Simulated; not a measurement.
# Al₂H (quartet): correlated methods under varied settings at a displaced geometry (v1)

Aim: run Al₂H (quartet) at one geometry under a spread of methods and options, and see what each costs and gives.

Computed with an electronic-structure code, Gaussian basis. Level: the settings change from run to run.

22 further runs of the same task are left out: 9 that didn't finish, 13 set aside as unsound or not needed.

## Step 1: The geometry

The geometry is a PBE0/def2-TZVP stationary point (not a proven minimum) with its atoms shifted at random (size 0.040 Å).

3 atoms, charge 0, spin multiplicity 4.

Atoms are counted from 1 here; the program's logs count them from 0.

Bond lengths: Al1–Al2 2.372 Å, Al1–H3 1.531 Å. Angles: Al2–Al1–H3 177.9°.

Geometry (Å):

| atom | x (Å) | y (Å) | z (Å) |
| --- | --- | --- | --- |
| Al1 | -0.01543 | -0.00901 | 0.28070 |
| Al2 | -0.01627 | -0.02515 | -2.09087 |
| H3 | 0.03170 | 0.03416 | 1.81018 |

## Step 2: BCCD(T) on UHF/6-31G

The input, in.yaml:

```yaml
crystal:
  periodic: [false, false, false]
  atoms:
    - {symbol: Al, position_ang: [-0.015433, -0.009008, 0.280696]}
    - {symbol: Al, position_ang: [-0.016266, -0.025151, -2.090873]}
    - {symbol: H, position_ang: [0.031698, 0.034159, 1.810177]}
basis:
  gaussian: {orbitals: 6-31G}
magnetization: {spin_polarized: true, initial_magnetization: 3}
hamiltonian: {pseudopotentials: {relativity: scalar}}
correlation: {method: bccd_t, electrons: outside_noble_gas}
output: {forces: true}
```

The run is started by

```
dft run in.yaml --threads 1 --pin off --events-out ev --progress --plain --max-ram 2393MiB
```

The program printed, cut to the lines that bear on the results:

```text
Functional definition: HF
  name "HF"
  cite "Fock, Z. Phys. 61, 126 (1930) doi:10.1007/BF01340294"
  parent pbe
[...]
308 factors; integrals over basis functions are off by at most 1.3e-4 eV
[...]
mean field -13199.69640477 eV, -485.0798957998 hartree, gradient 3.2e-6 eV, S^2 3.761927; 6 other end points of the search recorded, 0 dependent functions left out
determinant -13199.69640477 eV, -485.0798957998 hartree, with singles and doubles -13201.53572763 eV, -485.1474896681 hartree
determinant -13197.80488262 eV, -485.0103836427 hartree, with singles and doubles -13199.22042555 eV, -485.0624038860 hartree
determinant -13197.80015422 eV, -485.0102098773 hartree, with singles and doubles -13199.21577630 eV, -485.0622330294 hartree
determinant -13196.85101479 eV, -484.9753296468 hartree, with singles and doubles -13198.97847557 eV, -485.0535123882 hartree
determinant -13196.82568587 eV, -484.9743988261 hartree, with singles and doubles -13198.99278654 eV, -485.0540383068 hartree
10 core orbitals not correlated: weight in the atoms' cores, before any rotation towards them, 1.000 or more for the frozen orbitals, at most 0.000 for the correlated occupied ones
reference -13199.69640477 eV, -485.0798957998 hartree; 5, 2 occupied and 13, 16 virtual orbitals, 308 factors
second order -1.27421510 eV of doubles, -0.00000000 eV of singles
cycle   1  -1.83951513 eV  change   -1.9e-4 eV  update   6.6e-3
[...]
cycle  12  -1.83681987 eV  change   -1.1e-8 eV  update   2.0e-7
perturbative correction -0.04989634 eV, -0.0018336566 hartree
[...]
Total energy: -13201.58312098 eV, -485.1492313416 hartree
Relativity: scalar
Atom 0 at    -0.015433    -0.009008     0.280696 Å, force    -0.023285    -0.019980    -0.550335 eV/Å
Atom 1 at    -0.016266    -0.025151    -2.090873 Å, force    -0.006358    -0.009186    -0.718881 eV/Å
Atom 2 at     0.031698     0.034159     1.810177 Å, force     0.029643     0.029166     1.269215 eV/Å
Dipole moment:    -0.001026    -0.001195    -0.072186 e Å
```

It took 1.1 s on 1 thread of Arm Neoverse V1, shared host.

From the report: ⟨S²⟩ of the determinant 3.762 (pure quartet: 3.75); correlation -1.8867 eV; largest double amplitude 0.10.

## Step 3: CISD/def2-SVP

The input, in.yaml:

```yaml
crystal:
  periodic: [false, false, false]
  atoms:
    - {symbol: Al, position_ang: [-0.015433, -0.009008, 0.280696]}
    - {symbol: Al, position_ang: [-0.016266, -0.025151, -2.090873]}
    - {symbol: H, position_ang: [0.031698, 0.034159, 1.810177]}
basis:
  gaussian: {orbitals: def2-SVP}
magnetization: {spin_polarized: false, initial_magnetization: 3}
correlation: {active_space: {ras: {orbitals: [2, 3, 26], electrons: 7, max_holes: 2, max_particles: 2}, fixed_orbitals: true}}
accuracy: high
scf: {lower_state_search: off}
output: {forces: true}
```

Same command.

The program printed, cut to the lines that bear on the results:

```text
Functional definition: HF
  name "HF"
  cite "Fock, Z. Phys. 61, 126 (1930) doi:10.1007/BF01340294"
  parent pbe
[...]
678 factors; integrals over basis functions are off by at most 4.8e-9 eV
[...]
mean field -13175.05258474 eV, -484.1742521176 hartree, gradient 3.1e-8 eV, S^2 3.750000; 0 other end points of the search recorded, 0 dependent functions left out
reference -13175.05258474 eV, -484.1742521176 hartree; 15, 12 occupied and 26, 29 virtual orbitals, 678 factors
state -13177.92182502 eV, -484.2796947533 hartree
[...]
Total energy: -13177.92182502 eV, -484.2796947533 hartree
Atom 0 at    -0.015433    -0.009008     0.280696 Å, force    -0.002835    -0.007446    -0.831279 eV/Å
Atom 1 at    -0.016266    -0.025151    -2.090873 Å, force    -0.007165    -0.004094     0.143711 eV/Å
Atom 2 at     0.031698     0.034159     1.810177 Å, force     0.010000     0.011540     0.687569 eV/Å
Dipole moment:    -0.001851    -0.001449    -0.022564 e Å
Checks for a lower state left out: starts, cluster_reference, orbital_swaps, neighbouring_geometries, increment
```

It took 2.6 s on 1 thread of Arm Neoverse V1, shared host.

From the report: 19,606 determinants.

## Step 4: CCSDT on UHF/6-31G*

The input, in.yaml:

```yaml
crystal:
  periodic: [false, false, false]
  atoms:
    - {symbol: Al, position_ang: [-0.015433, -0.009008, 0.280696]}
    - {symbol: Al, position_ang: [-0.016266, -0.025151, -2.090873]}
    - {symbol: H, position_ang: [0.031698, 0.034159, 1.810177]}
basis:
  gaussian: {orbitals: "6-31G*"}
magnetization: {spin_polarized: true, initial_magnetization: 3}
correlation: {method: ccsdt, electrons: valence, diis_vectors: 12}
```

Launched as before.

The program printed, cut to the lines that bear on the results:

```text
Functional definition: HF
  name "HF"
  cite "Fock, Z. Phys. 61, 126 (1930) doi:10.1007/BF01340294"
  parent pbe
[...]
640 factors; integrals over basis functions are off by at most 1.1e-7 eV
[...]
mean field -13178.66117703 eV, -484.3068654386 hartree, gradient 2.8e-6 eV, S^2 3.767003; 6 other end points of the search recorded, 0 dependent functions left out
determinant -13178.66117703 eV, -484.3068654386 hartree, with singles and doubles -13181.33203690 eV, -484.4050177282 hartree
determinant -13176.76209639 eV, -484.2370755122 hartree, with singles and doubles -13179.09073551 eV, -484.3226514215 hartree
determinant -13176.75625561 eV, -484.2368608676 hartree, with singles and doubles -13179.08494513 eV, -484.3224386290 hartree
determinant -13175.86232323 eV, -484.2040094586 hartree, with singles and doubles -13178.72482973 eV, -484.3092046321 hartree
determinant -13175.81095624 eV, -484.2021217565 hartree, with singles and doubles -13178.76859674 eV, -484.3108130400 hartree
10 core orbitals not correlated: weight in the atoms' cores, before any rotation towards them, 1.000 or more for the frozen orbitals, at most 0.000 for the correlated occupied ones
reference -13178.66117703 eV, -484.3068654386 hartree; 5, 2 occupied and 25, 28 virtual orbitals, 640 factors
second order -2.01413104 eV of doubles, -0.00000000 eV of singles
cycle   1  -2.43017866 eV  change   -4.2e-1 eV  update   8.1e-2
[...]
cycle  17  -2.83753354 eV  change   -6.3e-7 eV  update   2.8e-7
Total energy: -13181.49871058 eV, -484.4111428729 hartree
```

It took 3.5 s on 1 thread of Arm Neoverse V1, shared host.

From the report: ⟨S²⟩ of the determinant 3.767 (pure quartet: 3.75); correlation -2.8375 eV; T1 0.039; largest double amplitude 0.10.

## Step 5: BCCD on UHF/6-31G

Changes to in.yaml since step 4:

```diff
@@ -7,4 +7,4 @@
 basis:
-  gaussian: {orbitals: "6-31G*"}
+  gaussian: {orbitals: 6-31G, fitting: {mean_field: def2-universal-jkfit}}
 magnetization: {spin_polarized: true, initial_magnetization: 3}
-correlation: {method: ccsdt, electrons: valence, diis_vectors: 12}
+correlation: {method: bccd, electrons: outside_noble_gas}
```

Same command.

The program printed, cut to the lines that bear on the results:

```text
Functional definition: HF
  name "HF"
  cite "Fock, Z. Phys. 61, 126 (1930) doi:10.1007/BF01340294"
  parent pbe
[...]
274 factors; integrals over basis functions are off by at most 8.3e-2 eV
[...]
mean field -13178.12506331 eV, -484.2871636226 hartree, gradient 1.0e-5 eV, S^2 3.761757; 6 other end points of the search recorded, 0 dependent functions left out
determinant -13178.12506331 eV, -484.2871636226 hartree, with singles and doubles -13179.96093034 eV, -484.3546304917 hartree
determinant -13176.23023464 eV, -484.2175299535 hartree, with singles and doubles -13177.64396301 eV, -484.2694835128 hartree
determinant -13176.22551919 eV, -484.2173566638 hartree, with singles and doubles -13177.63933484 eV, -484.2693134306 hartree
determinant -13175.27769924 eV, -484.1825249232 hartree, with singles and doubles -13177.40303579 eV, -484.2606296007 hartree
determinant -13175.25282224 eV, -484.1816107104 hartree, with singles and doubles -13177.41681515 eV, -484.2611359830 hartree
10 core orbitals not correlated: weight in the atoms' cores, before any rotation towards them, 1.000 or more for the frozen orbitals, at most 0.000 for the correlated occupied ones
reference -13178.12506331 eV, -484.2871636226 hartree; 5, 2 occupied and 13, 16 virtual orbitals, 274 factors
second order -1.27096166 eV of doubles, -0.00000000 eV of singles
cycle   1  -1.83608618 eV  change   -2.2e-4 eV  update   6.6e-3
[...]
cycle   8  -1.83337878 eV  change   -2.4e-6 eV  update   8.0e-6
Total energy: -13179.95844209 eV, -484.3545390501 hartree
```

It took 0.72 s on 1 thread of Arm Neoverse V1, shared host.

From the report: ⟨S²⟩ of the determinant 3.762 (pure quartet: 3.75); correlation -1.8334 eV; largest double amplitude 0.10.

## Step 6: MP2 on ROHF/6-31++G**

The input, in.yaml:

```yaml
crystal:
  periodic: [false, false, false]
  atoms:
    - {symbol: Al, position_ang: [-0.015433, -0.009008, 0.280696]}
    - {symbol: Al, position_ang: [-0.016266, -0.025151, -2.090873]}
    - {symbol: H, position_ang: [0.031698, 0.034159, 1.810177]}
basis:
  gaussian: {orbitals: "6-31++G**"}
magnetization: {spin_polarized: false, initial_magnetization: 3}
correlation: {method: mp2, electrons: outside_noble_gas}
accuracy: high
scf: {lower_state_search: off}
output: {forces: true}
```

Same command.

The program printed, cut to the lines that bear on the results:

```text
Functional definition: HF
  name "HF"
  cite "Fock, Z. Phys. 61, 126 (1930) doi:10.1007/BF01340294"
  parent pbe
[...]
839 factors; integrals over basis functions are off by at most 3.4e-9 eV
[...]
mean field -13178.63411434 eV, -484.3058709031 hartree, gradient 2.4e-8 eV, S^2 3.750000; 0 other end points of the search recorded, 0 dependent functions left out
10 core orbitals not correlated: weight in the atoms' cores, before any rotation towards them, 1.000 or more for the frozen orbitals, at most 0.000 for the correlated occupied ones
reference -13178.63411434 eV, -484.3058709031 hartree; 5, 2 occupied and 37, 40 virtual orbitals, 839 factors
second order -2.25141220 eV of doubles, -0.02975261 eV of singles
[...]
Total energy: -13180.91527915 eV, -484.3897021635 hartree
Atom 0 at    -0.015433    -0.009008     0.280696 Å, force    -0.015008    -0.015824    -0.803893 eV/Å
Atom 1 at    -0.016266    -0.025151    -2.090873 Å, force    -0.001938    -0.000354     0.153719 eV/Å
Atom 2 at     0.031698     0.034159     1.810177 Å, force     0.016946     0.016178     0.650174 eV/Å
Dipole moment:    -0.000525    -0.000868    -0.075998 e Å
Checks for a lower state left out: starts, cluster_reference, orbital_swaps, neighbouring_geometries, increment
```

Run time: 1.8 s. Hardware: 1 thread of Arm Neoverse V1, shared host.

## Step 7: MRCISD+Q(5,4)/6-31G

The input, in.yaml:

```yaml
crystal:
  periodic: [false, false, false]
  atoms:
    - {symbol: Al, position_ang: [-0.015433, -0.009008, 0.280696]}
    - {symbol: Al, position_ang: [-0.016266, -0.025151, -2.090873]}
    - {symbol: H, position_ang: [0.031698, 0.034159, 1.810177]}
basis:
  gaussian: {orbitals: 6-31G}
magnetization: {spin_polarized: false, initial_magnetization: 3}
correlation: {method: fic_mrcisd_q, electrons: outside_noble_gas, active_space: {window: {electrons: 5, orbitals: 4}}}
```

Same command.

The program printed, cut to the lines that bear on the results:

```text
Functional definition: HF
  name "HF"
  cite "Fock, Z. Phys. 61, 126 (1930) doi:10.1007/BF01340294"
  parent pbe
[...]
308 factors; integrals over basis functions are off by at most 1.3e-4 eV
[...]
mean field -13178.07357155 eV, -484.2852713354 hartree, gradient 2.9e-6 eV, S^2 3.750000; 2 other end points of the search recorded, 0 dependent functions left out
reference -13178.07357155 eV, -484.2852713354 hartree; 15, 12 occupied and 13, 16 virtual orbitals, 308 factors
state -13178.07357155 eV, -484.2852713354 hartree
contracted CI cycle   1: correlation 0.00000000 eV, 0.0000000000 hartree, residual 7.03e0 eV
contracted CI cycle   2: correlation -1.66959209 eV, -0.0613563775 hartree, residual 1.31e0 eV
contracted CI cycle   3: correlation -1.75141961 eV, -0.0643634835 hartree, residual 4.12e-1 eV
contracted CI cycle   4: correlation -1.75875694 eV, -0.0646331254 hartree, residual 1.59e-1 eV
contracted CI cycle   5: correlation -1.75965487 eV, -0.0646661239 hartree, residual 6.38e-2 eV
contracted CI cycle   6: correlation -1.75982565 eV, -0.0646724000 hartree, residual 2.75e-2 eV
contracted CI cycle   7: correlation -1.75985726 eV, -0.0646735615 hartree, residual 1.28e-2 eV
contracted CI cycle   8: correlation -1.75986356 eV, -0.0646737930 hartree, residual 5.04e-3 eV
contracted CI cycle   9: correlation -1.75986459 eV, -0.0646738308 hartree, residual 1.84e-3 eV
contracted CI cycle  10: correlation -1.75986471 eV, -0.0646738351 hartree, residual 5.69e-4 eV
state -13178.07357155 eV, -484.2852713354 hartree; corrected -13179.98111679 eV, -484.3553723298 hartree
WARN: 1 active orbitals are nearly empty or full. The corrections depend on them more than the energy does, and are more stable in an active space without them
Total energy: -13179.98111679 eV, -484.3553723298 hartree
```

It took 0.66 s on 1 thread of Arm Neoverse V1, shared host.

From the report: 3 determinants; active occupations 2.00, 1.00, 1.00, 1.00. The report marks this result as in doubt.

## Step 8: CCSD on ROHF/6-31G

Changes to in.yaml since step 7:

```diff
@@ -9,2 +9,4 @@
 magnetization: {spin_polarized: false, initial_magnetization: 3}
-correlation: {method: fic_mrcisd_q, electrons: outside_noble_gas, active_space: {window: {electrons: 5, orbitals: 4}}}
+correlation: {method: ccsd, electrons: valence}
+scf: {lower_state_search: full}
+output: {forces: true}
```

Launched as before.

The program printed, cut to the lines that bear on the results:

```text
Functional definition: HF
  name "HF"
  cite "Fock, Z. Phys. 61, 126 (1930) doi:10.1007/BF01340294"
  parent pbe
[...]
308 factors; integrals over basis functions are off by at most 1.3e-4 eV
[...]
mean field -13178.07357155 eV, -484.2852713354 hartree, gradient 2.9e-6 eV, S^2 3.750000; 11 other end points of the search recorded, 0 dependent functions left out
[...]
determinant -13178.07357155 eV, -484.2852713354 hartree, with singles and doubles -13179.95874498 eV, -484.3545501811 hartree
determinant -13176.15724559 eV, -484.2148476551 hartree, with singles and doubles -13177.64266635 eV, -484.2694358612 hartree
determinant -13176.15080893 eV, -484.2146111125 hartree, with singles and doubles -13177.63805293 eV, -484.2692663214 hartree
determinant -13175.21771273 eV, -484.1803204595 hartree, with singles and doubles -13177.40928453 eV, -484.2608592375 hartree
determinant -13175.20189673 eV, -484.1797392323 hartree, with singles and doubles -13177.41002089 eV, -484.2608862984 hartree
10 core orbitals not correlated: weight in the atoms' cores, before any rotation towards them, 1.000 or more for the frozen orbitals, at most 0.000 for the correlated occupied ones
reference -13178.07357155 eV, -484.2852713354 hartree; 5, 2 occupied and 13, 16 virtual orbitals, 308 factors
second order -1.28929446 eV of doubles, -0.02429570 eV of singles
cycle   1  -1.88513355 eV  change    4.0e-5 eV  update   6.3e-4
[...]
cycle   9  -1.88507392 eV  change   -2.5e-8 eV  update   4.2e-7
[...]
Total energy: -13179.95864547 eV, -484.3545465241 hartree
Atom 0 at    -0.015433    -0.009008     0.280696 Å, force    -0.022241    -0.019385    -0.571491 eV/Å
Atom 1 at    -0.016266    -0.025151    -2.090873 Å, force    -0.006620    -0.009154    -0.686039 eV/Å
Atom 2 at     0.031698     0.034159     1.810177 Å, force     0.028861     0.028539     1.257530 eV/Å
Dipole moment:    -0.001233    -0.001322    -0.069487 e Å
```

It took 1.1 s on 1 thread of Arm Neoverse V1, shared host.

From the report: correlation -1.8851 eV; T1 0.040; largest double amplitude 0.10.

## Step 9: CASCI(3,4)/6-31G

Changes to in.yaml since step 8:

```diff
@@ -9,4 +9,2 @@
 magnetization: {spin_polarized: false, initial_magnetization: 3}
-correlation: {method: ccsd, electrons: valence}
-scf: {lower_state_search: full}
-output: {forces: true}
+correlation: {active_space: {window: {electrons: 3, orbitals: 4}, fixed_orbitals: true, states: [{multiplicity: 4, weights: [1, 1, 1]}], root: 2}}
```

The command is unchanged.

The program printed:

```text
Functional definition: HF
  name "HF"
  cite "Fock, Z. Phys. 61, 126 (1930) doi:10.1007/BF01340294"
  parent pbe
  exchange = exact_x
  correlation = 0
538 factors; integrals over basis functions are off by at most 1.0e-7 eV
mean field evaluation 1: about -13177.1441 eV, gradient 5.7e0 eV
mean field evaluation 2: about -13177.1556 eV, gradient 5.7e0 eV
mean field evaluation 4: about -13177.9583 eV, gradient 1.3e0 eV
mean field evaluation 8: about -13178.0703 eV, gradient 2.9e-1 eV
mean field evaluation 16: about -13177.9275 eV, gradient 1.0e0 eV
mean field -13178.07369573 eV, -484.2852758990 hartree, gradient 1.5e-6 eV, S^2 3.750000; 2 other end points of the search recorded, 0 dependent functions left out
reference -13178.07369573 eV, -484.2852758990 hartree; 15, 12 occupied and 13, 16 virtual orbitals, 538 factors
state -13178.07369573 eV, -484.2852758990 hartree
state -13175.72841085 eV, -484.1990882692 hartree
state -13174.96024209 eV, -484.1708585880 hartree
Total energy: -13174.96024209 eV, -484.1708585880 hartree
```

Wall time 0.3 s (1 thread of Arm Neoverse V1, shared host).

From the report: 3 determinants; active occupations (of the averaged states) 1.00, 0.67, 0.67, 0.67.

## Step 10: CASCI(7,7)/6-31G

The input, in.yaml:

```yaml
crystal:
  periodic: [false, false, false]
  atoms:
    - {symbol: Al, position_ang: [-0.015433, -0.009008, 0.280696]}
    - {symbol: Al, position_ang: [-0.016266, -0.025151, -2.090873]}
    - {symbol: H, position_ang: [0.031698, 0.034159, 1.810177]}
basis:
  gaussian: {orbitals: 6-31G, fitting: {mean_field: def2-universal-jkfit}}
magnetization: {spin_polarized: false, initial_magnetization: 3}
correlation: {active_space: {window: {electrons: 7, orbitals: 7}, fixed_orbitals: true, states: [{multiplicity: 4, weights: [1, 1, 1]}, {multiplicity: 6, weights: [1]}]}}
```

The command is unchanged.

The program printed:

```text
Functional definition: HF
  name "HF"
  cite "Fock, Z. Phys. 61, 126 (1930) doi:10.1007/BF01340294"
  parent pbe
  exchange = exact_x
  correlation = 0
274 factors; integrals over basis functions are off by at most 8.3e-2 eV
mean field evaluation 1: about -13177.1579 eV, gradient 5.7e0 eV
mean field evaluation 2: about -13177.8014 eV, gradient 2.4e0 eV
mean field evaluation 4: about -13178.0193 eV, gradient 8.9e-1 eV
mean field evaluation 8: about -13178.0735 eV, gradient 2.6e-6 eV
mean field evaluation 16: about -13178.0732 eV, gradient 7.9e-2 eV
mean field -13178.07348028 eV, -484.2852679814 hartree, gradient 2.6e-6 eV, S^2 3.750000; 2 other end points of the search recorded, 0 dependent functions left out
reference -13178.07348028 eV, -484.2852679814 hartree; 15, 12 occupied and 13, 16 virtual orbitals, 274 factors
state -13178.44221235 eV, -484.2988186349 hartree
state -13175.95636359 eV, -484.2074653778 hartree
state -13175.95631993 eV, -484.2074637733 hartree
state -13172.18017703 eV, -484.0686930814 hartree
Total energy: -13175.63376822 eV, -484.1956102169 hartree
```

It took 0.18 s on 1 thread of Arm Neoverse V1, shared host.

From the report: 220 determinants; active occupations (of the averaged states) 1.99, 1.74, 1.00, 0.75, 0.74, 0.51, 0.25.

## Step 11: All runs side by side

Where basis and cores are those of an earlier FCI/6-31G run (-13180.0375 eV), and the state is the same kind, the miss against it is given. † marks a result that the program doubts.

| level | correlated | functions | energy (eV) | from FCI (meV) | time |
| --- | --- | --- | --- | --- | --- |
| BCCD(T) on UHF/6-31G (relativity set) | outside noble gas | 28 | -13201.5831 |  | 1.1 s |
| CISD/def2-SVP | outside noble gas | 41 | -13177.9218 |  | 2.6 s |
| CCSDT on UHF/6-31G* | valence | 40 | -13181.4987 |  | 3.5 s |
| BCCD on UHF/6-31G | outside noble gas | 28 | -13179.9584 | 79.1 | 0.72 s |
| MP2 on ROHF/6-31++G** | outside noble gas | 52 | -13180.9153 |  | 1.8 s |
| MRCISD+Q(5,4)/6-31G † | outside noble gas | 28 | -13179.9811 | 56.4 | 0.66 s |
| CCSD on ROHF/6-31G | valence | 28 | -13179.9586 | 78.9 | 1.1 s |
| CASCI(3,4)/6-31G (excited root 2 of an average) |  | 28 | -13174.9602 |  | 0.3 s |
| CASCI(7,7)/6-31G (mean of several states) |  | 28 | -13175.6338 |  | 0.18 s |

## Step 12: Summary of results

| quantity | value |
| --- | --- |
| runs | 9 |
| quickest | CASCI(7,7)/6-31G (mean of several states), 0.18 s |
| slowest | CCSDT on UHF/6-31G*, 3.5 s |

In words: Total energies in different bases, with other cores or another treatment of relativity can't be set against each other. CCSDT on UHF/6-31G* took 20 times as long as CASCI(7,7)/6-31G (mean of several states); the jobs differ in more than the method. Among the correlated runs with a miss given, it spans +56 to +79 meV.
